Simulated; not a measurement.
**CHAlSi (SMILES [C]1#[Si][AlH]1): single points off equilibrium**

The atoms stand at a structure displaced at random from a GFN2-xTB minimum. How far do the functionals agree with CCSD(T) there?

Computed with an electronic-structure code, Gaussian basis. Level: single points in def2-TZVPP.

Correlated methods freeze the cores.

### 1 Where the work starts

SMILES `[C]1#[Si][AlH]1`, 4 atoms, charge 0, spin multiplicity 1.

Atoms are counted from 1 here; the program's logs count them from 0.

Bond lengths: C1–Si2 1.917 Å, C1–Al3 1.979 Å, Si2–Al3 2.736 Å, Al3–H4 1.720 Å. Angles: Si2–C1–Al3 89.2°, C1–Si2–Al3 46.3°, C1–Al3–Si2 44.5°, C1–Al3–H4 167.8°, Si2–Al3–H4 147.3°.

As a file:

```mol
CHAlSi
  3D, bonds by distance, orders not assigned

  4  4  0  0  0  0  0  0  0  0999 V2000
    0.3344    0.8125    1.1465 C   0  0
    0.7119   -1.0015    1.6378 Si  0  0
   -0.2518    0.1799   -0.6346 Al  0  0
   -0.8963   -0.0332   -2.2146 H   0  0
  1  2  8  0
  1  3  8  0
  2  3  8  0
  3  4  8  0
M  END
```

### 2 CCSD(T)/def2-TZVPP

run/in.yaml

```yaml
crystal:
  periodic: [false, false, false]
  atoms:
    - {symbol: C, position_ang: [0.334400, 0.812500, 1.146500]}
    - {symbol: Si, position_ang: [0.711900, -1.001500, 1.637800]}
    - {symbol: Al, position_ang: [-0.251800, 0.179900, -0.634600]}
    - {symbol: H, position_ang: [-0.896300, -0.033200, -2.214600]}
basis:
  gaussian: {orbitals: def2-TZVPP}
correlation: {method: ccsd_t}
output: {forces: true}
```

No record of the launch command was kept for these runs.

Standard output, cut to the lines that bear on the results:

```text
Functional definition: HF
  name "HF"
  cite "Fock, Z. Phys. 61, 126 (1930) doi:10.1007/BF01340294"
  parent pbe
[...]
781 factors; integrals over basis functions are off by at most 7.0e-4 eV
[...]
mean field -15487.51066178 eV, -569.1555190087 hartree, gradient 3.7e-6 eV, S^2 0.000000; 2 other end points of the search recorded, 0 dependent functions left out; unrestricted orbitals would lower it
11 core orbitals not correlated: weight in the atoms' cores, before any rotation towards them, 1.000 or more for the frozen orbitals, at most 0.000 for the correlated occupied ones
reference -15487.51066178 eV, -569.1555190087 hartree; 6, 6 occupied and 112, 112 virtual orbitals, 781 factors
second order -9.39228955 eV of doubles, -0.00000000 eV of singles
cycle   1  -9.02809240 eV  change    3.6e-1 eV  update   1.4e-1
[...]
cycle  16  -9.68398058 eV  change   -2.7e-7 eV  update   1.0e-6
perturbative correction -0.79466273 eV, -0.0292033167 hartree
[...]
Total energy: -15497.98930509 eV, -569.5406020477 hartree
Atom 0 at     0.334400     0.812500     1.146500 Å, force    -0.037974    -4.061525    -1.361702 eV/Å
Atom 1 at     0.711900    -1.001500     1.637800 Å, force    -0.715595     3.334541    -0.982214 eV/Å
Atom 2 at    -0.251800     0.179900    -0.634600 Å, force     0.166703     0.515484     0.984392 eV/Å
Atom 3 at    -0.896300    -0.033200    -2.214600 Å, force     0.586866     0.211499     1.359525 eV/Å
Dipole moment:    -0.141312    -0.222448    -0.488583 e Å
```

Wall time 16 s (4 threads, shared host); peak memory 0.99 GiB.

### 3 PBE0-D4/def2-TZVPP

run/in.yaml: that of step 2 with these lines changed.

```diff
@@ -9,3 +9,3 @@
   gaussian: {orbitals: def2-TZVPP}
-correlation: {method: ccsd_t}
-output: {forces: true}
+hamiltonian: {xc: pbe0, dispersion: d4}
+output: {forces: true, orbitals: {seedname: orbitals}}
```

Standard output, cut to the lines that bear on the results:

```text
Functional definition: PBE0
  name "PBE0"
  cite "Adamo & Barone, J. Chem. Phys. 110, 6158 (1999) doi:10.1063/1.478522"
  cite "Perdew, Burke & Ernzerhof, Phys. Rev. Lett. 77, 3865 (1996) doi:10.1103/PhysRevLett.77.3865"
[... 1 set-up line as earlier in the session ...]
[...]
830 factors; their error is unknown
[...]
mean field -15516.28489551 eV, -570.2129525944 hartree, gradient 1.9e-5 eV, S^2 0.000000; 0 other end points of the search recorded, 0 dependent functions left out
[...]
reference -15516.28492195 eV, -570.2129535658 hartree; 17, 17 occupied and 112, 112 virtual orbitals, 830 factors
Total energy: -15516.36424037 eV, -570.2158684641 hartree
Atom 0 at     0.334400     0.812500     1.146500 Å, force    -0.006836    -4.610135    -1.438313 eV/Å
Atom 1 at     0.711900    -1.001500     1.637800 Å, force    -0.787877     3.782332    -1.047633 eV/Å
Atom 2 at    -0.251800     0.179900    -0.634600 Å, force     0.230406     0.616241     1.180424 eV/Å
Atom 3 at    -0.896300    -0.033200    -2.214600 Å, force     0.564306     0.211563     1.305521 eV/Å
Dipole moment:    -0.142040    -0.259028    -0.499410 e Å
```

It took 1.4 s on 4 threads, shared host; peak memory 0.22 GiB.

### 4 wB97M-V/def2-TZVPP

run/in.yaml: that of step 3 with these lines changed.

```diff
@@ -9,3 +9,3 @@
   gaussian: {orbitals: def2-TZVPP}
-hamiltonian: {xc: pbe0, dispersion: d4}
-output: {forces: true, orbitals: {seedname: orbitals}}
+hamiltonian: {xc: {name: wB97M-V}}
+output: {forces: true}
```

The log in run was not kept; the run's report gives a total energy of -15522.785848 eV.

Wall time 2.7 s (4 threads, shared host); peak memory 0.29 GiB.

### 5 r2SCAN-D4/def2-TZVPP

run/in.yaml: that of step 4 with these lines changed.

```diff
@@ -9,3 +9,3 @@
   gaussian: {orbitals: def2-TZVPP}
-hamiltonian: {xc: {name: wB97M-V}}
+hamiltonian: {xc: r2scan, dispersion: d4}
 output: {forces: true}
```

The log in run was not kept; the run's report gives a total energy of -15522.027592 eV.

Wall time 1.4 s (4 threads, shared host); peak memory 0.17 GiB.

### 6 PBE-D4/def2-TZVPP

run/in.yaml: that of step 5 with these lines changed.

```diff
@@ -9,3 +9,3 @@
   gaussian: {orbitals: def2-TZVPP}
-hamiltonian: {xc: r2scan, dispersion: d4}
+hamiltonian: {xc: pbe, dispersion: d4}
 output: {forces: true}
```

The log in run was not kept; the run's report gives a total energy of -15515.424503 eV.

Run time: 0.91 s. Hardware: 4 threads, shared host; peak memory 0.15 GiB.

### 7 B97M-V/def2-TZVPP

run/in.yaml: that of step 6 with these lines changed.

```diff
@@ -9,3 +9,3 @@
   gaussian: {orbitals: def2-TZVPP}
-hamiltonian: {xc: pbe, dispersion: d4}
+hamiltonian: {xc: {name: B97M-V}}
 output: {forces: true}
```

The log in run was not kept; the run's report gives a total energy of -15520.707134 eV.

Run time: 3.1 s. Hardware: 4 threads, shared host; peak memory 0.2 GiB.

### 8 BHLYP-D4/def2-TZVPP

run/in.yaml: that of step 7 with these lines changed.

```diff
@@ -9,3 +9,3 @@
   gaussian: {orbitals: def2-TZVPP}
-hamiltonian: {xc: {name: B97M-V}}
+hamiltonian: {xc: {name: BHLYP}, dispersion: d4}
 output: {forces: true}
```

The log in run was not kept; the run's report gives a total energy of -15523.279437 eV.

Run time: 1.8 s. Hardware: 4 threads, shared host; peak memory 0.23 GiB.

### 9 Side by side

```csv
method,RMS force component (eV/Å),RMS error against CCSD(T) (eV/Å),angle to CCSD(T) forces (°),dipole (D)
CCSD(T),1.694,reference,reference,2.67
PBE0-D4,1.898,0.219,2.5,2.79
wB97M-V,2.044,0.362,2.9,2.86
r2SCAN-D4,1.838,0.157,2.0,2.73
PBE-D4,1.649,0.100,3.1,2.59
B97M-V,1.859,0.177,2.1,2.43
BHLYP-D4,2.092,0.411,3.1,2.89
```

Energy less the free neutral atoms in their ground states at the same level (atoms from separate runs):

Differences are taken before rounding.

```csv
method,rung,energy less atoms (eV),from CCSD(T) (eV)
PBE-D4,GGA,-11.843,-0.802
r2SCAN-D4,meta-GGA,-11.409,-0.367
B97M-V,meta-GGA,-11.641,-0.600
PBE0-D4,hybrid,-11.184,-0.142
BHLYP-D4,hybrid,-10.273,+0.768
wB97M-V,range-separated hybrid,-11.196,-0.155
Hartree-Fock,wavefunction,-6.476,+4.565
MP2,wavefunction,-11.576,-0.535
CCSD,wavefunction,-10.401,+0.641
CCSD(T),wavefunction,-11.041,0
```

What each level took, beside its miss in the forces (shared host):

```csv
method,time,RMS force error (eV/Å)
CCSD(T),16 s,0
PBE0-D4,1.4 s,0.219
wB97M-V,2.7 s,0.362
r2SCAN-D4,1.4 s,0.157
PBE-D4,0.91 s,0.100
B97M-V,3.1 s,0.177
BHLYP-D4,1.8 s,0.411
```

### 10 Results

| quantity | value |
| --- | --- |
| energy less free atoms, CCSD(T)/def2-TZVPP | -11.041 eV |
| RMS force component | 1.649 to 2.092 eV/Å over the methods |
| RMS force error | PBE0-D4 0.219, wB97M-V 0.362, r2SCAN-D4 0.157, PBE-D4 0.100, B97M-V 0.177, BHLYP-D4 0.411 eV/Å |
| HOMO and LUMO, PBE0-D4 | -6.44 and -2.63 eV |
| T1 diagnostic | 0.026 |

**Reading.** Against CCSD(T) the functionals' energies less atoms differ by -0.802 to +0.768 eV, PBE-D4 by -0.802 eV. CCSD(T) in triple zeta still lacks some correlation energy of the bonds, so part of these gaps is its own basis error and they don't rank the functionals. On forces the order runs from PBE-D4 to BHLYP-D4. Frozen-core CCSD(T) forces in triple zeta carry basis errors of their own, and this is one geometry, so small gaps rank nothing. The T1 diagnostic is large here, over the usual mark for main-group molecules (transition-metal compounds often pass it harmlessly), so CCSD(T) itself may be off. The restricted Hartree–Fock reference is unstable towards an unrestricted one at one or more of these structures.
